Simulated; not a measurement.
# NH− (quartet): from Hartree-Fock to the top rungs at distance N1–H2 = 1.074 Å, 6-31++G**, part 2 of 2

Gaussian basis; 6-31++G**, core rule «outside noble gas», up to 1 orbitals frozen.

### 8 CCSDT(Q) on UHF

The input, in.yaml:

```yaml
crystal:
  periodic: [false, false, false]
  atoms:
    - {symbol: N, position_ang: [0.000000, 0.000000, 0.000000]}
    - {symbol: H, position_ang: [0.000000, 0.000000, 1.073600]}
basis:
  gaussian: {orbitals: "6-31++G**"}
total_charge: -1
magnetization: {spin_polarized: true, initial_magnetization: 3}
correlation: {method: ccsdt_q, electrons: outside_noble_gas}
```

Started as:

```console
dft run in.yaml --threads 1 --pin off --events-out ev --progress --plain --max-ram 2393MiB
```

The program printed (excerpt; [...] marks lines left out):

```text
Functional definition: HF
  name "HF"
  cite "Fock, Z. Phys. 61, 126 (1930) doi:10.1007/BF01340294"
  parent pbe
[...]
384 factors; integrals over basis functions are off by at most 1.4e-7 eV
[...]
a density is far from that of the atoms, so the factors are made again for it
387 factors; integrals over basis functions are off by at most 1.4e-7 eV
[...]
mean field -1494.49222224 eV, -54.9215761642 hartree, gradient 1.0e-6 eV, S^2 3.765713; 4 other end points of the search recorded, 0 dependent functions left out
1 core orbitals not correlated: weight in the atoms' cores, before any rotation towards them, 1.000 or more for the frozen orbitals, at most 0.000 for the correlated occupied ones
reference -1494.49222224 eV, -54.9215761642 hartree; 5, 2 occupied and 19, 22 virtual orbitals, 387 factors
second order -3.02088519 eV of doubles, -0.00000000 eV of singles
cycle   1  -3.41204812 eV  change   -3.9e-1 eV  update   4.6e-2
[...]
cycle  15  -3.63759510 eV  change    6.2e-7 eV  update   2.7e-7
perturbative correction -0.00384043 eV, -0.0001411333 hartree
Total energy: -1498.13365778 eV, -55.0553964518 hartree
```

Wall time 2.4 s (1 thread of AMD EPYC 7B13, shared host).

From the report: ⟨S²⟩ of the determinant 3.766 (pure quartet: 3.75); correlation -3.6414 eV; T1 0.016; largest double amplitude 0.05.

### 9 CASSCF and MRCISD+Q, 7 electrons in 5 orbitals

The input, in.yaml:

```yaml
crystal:
  periodic: [false, false, false]
  atoms:
    - {symbol: N, position_ang: [0.000000, 0.000000, 0.000000]}
    - {symbol: H, position_ang: [0.000000, 0.000000, 1.073600]}
basis:
  gaussian: {orbitals: "6-31++G**"}
total_charge: -1
magnetization: {spin_polarized: false, initial_magnetization: 3}
correlation: {method: fic_mrcisd_q, electrons: outside_noble_gas, active_space: {window: {electrons: 7, orbitals: 5}, shells: [{species: H, l: s, shell: 1}, {species: "N", l: s, shell: 2}, {species: "N", l: p, shell: 2}]}}
```

Launched as before.

The program printed (excerpt; [...] marks lines left out):

```text
Functional definition: HF
  name "HF"
  cite "Fock, Z. Phys. 61, 126 (1930) doi:10.1007/BF01340294"
  parent pbe
[...]
384 factors; integrals over basis functions are off by at most 1.4e-7 eV
[...]
a density is far from that of the atoms, so the factors are made again for it
388 factors; integrals over basis functions are off by at most 1.4e-7 eV
[...]
mean field -1494.29426171 eV, -54.9143012487 hartree, gradient 3.1e-6 eV, S^2 3.750000; 1 other end points of the search recorded, 0 dependent functions left out
reference -1494.29426171 eV, -54.9143012487 hartree; 6, 3 occupied and 19, 22 virtual orbitals, 388 factors
state -1494.29426171 eV, -54.9143012487 hartree
contracted CI cycle   1: correlation 0.00000000 eV, 0.0000000000 hartree, residual 1.81e1 eV
contracted CI cycle   2: correlation -3.55335323 eV, -0.1305833226 hartree, residual 2.55e0 eV
contracted CI cycle   3: correlation -3.65018691 eV, -0.1341418947 hartree, residual 6.55e-1 eV
contracted CI cycle   4: correlation -3.65760955 eV, -0.1344146717 hartree, residual 1.72e-1 eV
contracted CI cycle   5: correlation -3.65803301 eV, -0.1344302337 hartree, residual 4.01e-2 eV
contracted CI cycle   6: correlation -3.65805733 eV, -0.1344311274 hartree, residual 9.76e-3 eV
contracted CI cycle   7: correlation -3.65805862 eV, -0.1344311748 hartree, residual 2.23e-3 eV
contracted CI cycle   8: correlation -3.65805869 eV, -0.1344311775 hartree, residual 5.49e-4 eV
state -1494.29426171 eV, -54.9143012487 hartree; corrected -1498.14470025 eV, -55.0558022554 hartree
Total energy: -1498.14470025 eV, -55.0558022554 hartree
Checks for a lower state left out: starts, orbital_swaps
```

Wall time 0.48 s (1 thread of AMD EPYC 7B13, shared host).

From the report: 3 determinants; active occupations 2.00, 2.00, 1.00, 1.00, 1.00.

### 10 CASSCF and NEVPT4(SD), 7 electrons in 5 orbitals

The input, in.yaml:

```yaml
crystal:
  periodic: [false, false, false]
  atoms:
    - {symbol: N, position_ang: [0.000000, 0.000000, 0.000000]}
    - {symbol: H, position_ang: [0.000000, 0.000000, 1.073600]}
basis:
  gaussian: {orbitals: "6-31++G**"}
total_charge: -1
magnetization: {spin_polarized: false, initial_magnetization: 3}
correlation: {method: fic_nevpt4_sd, electrons: outside_noble_gas, active_space: {window: {electrons: 7, orbitals: 5}, shells: [{species: H, l: s, shell: 1}, {species: "N", l: s, shell: 2}, {species: "N", l: p, shell: 2}]}}
```

Same command.

The program printed (excerpt; [...] marks lines left out):

```text
Functional definition: HF
  name "HF"
  cite "Fock, Z. Phys. 61, 126 (1930) doi:10.1007/BF01340294"
  parent pbe
[...]
384 factors; integrals over basis functions are off by at most 1.4e-7 eV
[...]
a density is far from that of the atoms, so the factors are made again for it
388 factors; integrals over basis functions are off by at most 1.4e-7 eV
[...]
mean field -1494.29426171 eV, -54.9143012487 hartree, gradient 3.1e-6 eV, S^2 3.750000; 1 other end points of the search recorded, 0 dependent functions left out
reference -1494.29426171 eV, -54.9143012487 hartree; 6, 3 occupied and 19, 22 virtual orbitals, 388 factors
state -1494.29426171 eV, -54.9143012487 hartree
state -1494.29426171 eV, -54.9143012487 hartree; corrected -1498.03753448 eV, -55.0518639857 hartree
Total energy: -1498.03753448 eV, -55.0518639857 hartree
Checks for a lower state left out: starts, orbital_swaps
```

It took 0.42 s on 1 thread of AMD EPYC 7B13, shared host.

From the report: 3 determinants; active occupations 2.00, 2.00, 1.00, 1.00, 1.00.

### 11 CASSCF and NEVPT2, 7 electrons in 5 orbitals

The input, in.yaml:

```yaml
crystal:
  periodic: [false, false, false]
  atoms:
    - {symbol: N, position_ang: [0.000000, 0.000000, 0.000000]}
    - {symbol: H, position_ang: [0.000000, 0.000000, 1.073600]}
basis:
  gaussian: {orbitals: "6-31++G**"}
total_charge: -1
magnetization: {spin_polarized: false, initial_magnetization: 3}
correlation: {method: sc_nevpt2, electrons: outside_noble_gas, active_space: {window: {electrons: 7, orbitals: 5}, shells: [{species: H, l: s, shell: 1}, {species: "N", l: s, shell: 2}, {species: "N", l: p, shell: 2}]}}
```

Launched as before.

The program printed (excerpt; [...] marks lines left out):

```text
Functional definition: HF
  name "HF"
  cite "Fock, Z. Phys. 61, 126 (1930) doi:10.1007/BF01340294"
  parent pbe
[...]
384 factors; integrals over basis functions are off by at most 1.4e-7 eV
[...]
a density is far from that of the atoms, so the factors are made again for it
388 factors; integrals over basis functions are off by at most 1.4e-7 eV
[...]
mean field -1494.29426171 eV, -54.9143012487 hartree, gradient 3.1e-6 eV, S^2 3.750000; 1 other end points of the search recorded, 0 dependent functions left out
reference -1494.29426171 eV, -54.9143012487 hartree; 6, 3 occupied and 19, 22 virtual orbitals, 388 factors
state -1494.29426171 eV, -54.9143012487 hartree
state -1494.29426171 eV, -54.9143012487 hartree; corrected -1497.19184415 eV, -55.0207854395 hartree
Total energy: -1497.19184415 eV, -55.0207854395 hartree
Checks for a lower state left out: starts, orbital_swaps
```

Wall time 0.21 s (1 thread of AMD EPYC 7B13, shared host).

From the report: 3 determinants; active occupations 2.00, 2.00, 1.00, 1.00, 1.00.

### 12 Full CI

The input, in.yaml:

```yaml
crystal:
  periodic: [false, false, false]
  atoms:
    - {symbol: N, position_ang: [0.000000, 0.000000, 0.000000]}
    - {symbol: H, position_ang: [0.000000, 0.000000, 1.073600]}
basis:
  gaussian: {orbitals: "6-31++G**"}
total_charge: -1
magnetization: {spin_polarized: false, initial_magnetization: 3}
correlation: {method: fci, electrons: outside_noble_gas}
```

Launched as before.

The program printed (excerpt; [...] marks lines left out):

```text
Functional definition: HF
  name "HF"
  cite "Fock, Z. Phys. 61, 126 (1930) doi:10.1007/BF01340294"
  parent pbe
[...]
384 factors; integrals over basis functions are off by at most 1.4e-7 eV
[...]
a density is far from that of the atoms, so the factors are made again for it
388 factors; integrals over basis functions are off by at most 1.4e-7 eV
[...]
mean field -1494.29426171 eV, -54.9143012487 hartree, gradient 3.1e-6 eV, S^2 3.750000; 1 other end points of the search recorded, 0 dependent functions left out
[...]
1 core orbitals not correlated: weight in the atoms' cores, before any rotation towards them, 1.000 or more for the frozen orbitals, at most 0.000 for the correlated occupied ones
reference -1494.29426171 eV, -54.9143012487 hartree; 5, 2 occupied and 19, 22 virtual orbitals, 388 factors
state -1498.13201588 eV, -55.0553361132 hartree
Total energy: -1498.13201588 eV, -55.0553361132 hartree
```

Wall time 26 s (1 thread of AMD EPYC 7B13, shared host); peak memory 0.39 GiB.

From the report: 2,943,076 determinants, symmetry A2.

### 13 Natural occupations

Natural occupations of the FCI state about the gap (report; correlated orbitals 1 to 10): 1.968, 1.953, 0.995, 0.992, 0.992, 0.034, 0.016, 0.009, 0.009, 0.006. The count of effectively unpaired electrons, Σ n²(2 − n)², is 3.02; a single determinant of this spin has 3.

### 14 All levels against the top one

The yardstick is full CI for this spin, exact in this basis with these frozen cores. Rows without a time are mean-field rows or come out of runs for another level: lower rungs of the coupled-cluster runs, CASSCF and MRCISD of the multireference runs, or the Hartree-Fock search. The times of RCCSD(T), UCCSD(T) include forces.

Differences are taken before rounding.

```tsv
method	energy from the lowest ROHF (kcal/mol)	from FCI (kcal/mol)	time
ROHF	0.00	+88.50	
UHF	-4.57	+83.94	
RMP2	-74.24	+14.26	
UMP2	-74.23	+14.27	
CISD	-84.75	+3.76	0.81 s
RCCSD	-86.76	+1.74	
UCCSD	-86.83	+1.67	
RCCSD(T)	-88.15	+0.35	0.73 s
UCCSD(T)	-88.19	+0.31	0.81 s
BCCD(T)	-88.15	+0.35	0.6 s
RCCSDT	-88.41	+0.09	
UCCSDT	-88.45	+0.05	
RCCSDT(Q)	-88.50	0.00	2.6 s
UCCSDT(Q)	-88.54	-0.04	2.4 s
CASSCF valence	0.00	+88.50	
NEVPT2 valence	-66.82	+21.68	0.21 s
NEVPT4(SD) valence	-86.32	+2.18	0.42 s
MRCISD valence	-84.36	+4.14	
MRCISD+Q valence	-88.79	-0.29	0.48 s
FCI	-88.50	0	26 s
```

Among the levels timed on like hardware and quicker than the yardstick, those that no quicker one beats, quickest first: NEVPT2 valence (0.21 s, +21.68 kcal/mol); NEVPT4(SD) valence (0.42 s, +2.18 kcal/mol); MRCISD+Q valence (0.48 s, -0.29 kcal/mol); UCCSDT(Q) (2.4 s, -0.04 kcal/mol); RCCSDT(Q) (2.6 s, 0.00 kcal/mol). Runs this short are mostly start-up, so their order is noise.

### 15 Outcome

What follows sums up all 2 parts.

| quantity | value |
| --- | --- |
| FCI from the ROHF energy | -3.8378 eV |
| RMP2 from FCI | +14.26 kcal/mol |
| UMP2 from FCI | +14.27 kcal/mol |
| RCCSD from FCI | +1.74 kcal/mol |
| RCCSD(T) from FCI | +0.35 kcal/mol |
| UCCSD(T) from FCI | +0.31 kcal/mol |
| RCCSDT(Q) from FCI | 0.00 kcal/mol |
| UCCSDT(Q) from FCI | -0.04 kcal/mol |
| NEVPT2 valence from FCI | +21.68 kcal/mol |
| NEVPT4(SD) valence from FCI | +2.18 kcal/mol |
| MRCISD+Q valence from FCI | -0.29 kcal/mol |
| levels within 1 kcal/mol (43 meV) | RCCSD(T), UCCSD(T), BCCD(T), RCCSDT, UCCSDT, RCCSDT(Q), UCCSDT(Q), MRCISD+Q valence |
| T1 diagnostic | 0.021 |
| effectively unpaired electrons | 3.02 |

**Reading.** RCCSD(T) lands +0.35 kcal/mol from the yardstick (0.4 % of the correlation energy). MRCISD+Q valence falls below full CI: the +Q correction isn't variational, and the cores differ from full CI's. One determinant dominates. Of the multireference levels listed MRCISD+Q valence comes nearest in total energy (-0.29 kcal/mol), which doesn't show that its space is the better one. These misses are within one basis, not against nature; the frozen cores of restricted and unrestricted runs differ, which can shift their rows. The highest orbital lies above zero: the basis alone holds the extra electron.

Levels on UHF freeze UHF's core orbitals, full CI those of ROHF, so the U rows can settle a little off it for that reason alone.

With open shells the CI space here admits some higher excitations, so it is larger than plain CISD.
